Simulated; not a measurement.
For rock-salt YN, LDA (plane waves, PAW) gives:

lattice parameter a: 4.820 Å
bulk modulus: 182 GPa
band gap at the measured cell: 0.09 eV

Problem. What does PBE0 (PAW) give for the same quantities?

Solution. 
- lattice constant a: 4.883 Å (rises by 1.3 %)
- bulk modulus: 173 GPa (decreases by 4.9 %)
- band gap at the measured cell: 1.72 eV (goes up by 1.63 eV)

For comparison: lattice constant a 4.877 Å (measured, temperature not stated, no zero-point or thermal correction; as tabulated in Soto et al. (2007), arXiv:cond-mat/0703568).

Changes are worked out from the printed values.

Unless a cell is named, each level is at its own relaxed cell (LDA 14.00, PBE0 14.55 Å³/atom).

Levels without +SOC have no spin–orbit coupling; where heavier elements are present it shifts gaps, mostly down, and can invert bands. Density-functional gaps are differences of (generalised) Kohn–Sham levels.

The program's density-functional and Hartree–Fock values are scalar-relativistic unless marked +SOC, with PAW data made under PBE.

The program is a first-principles code.
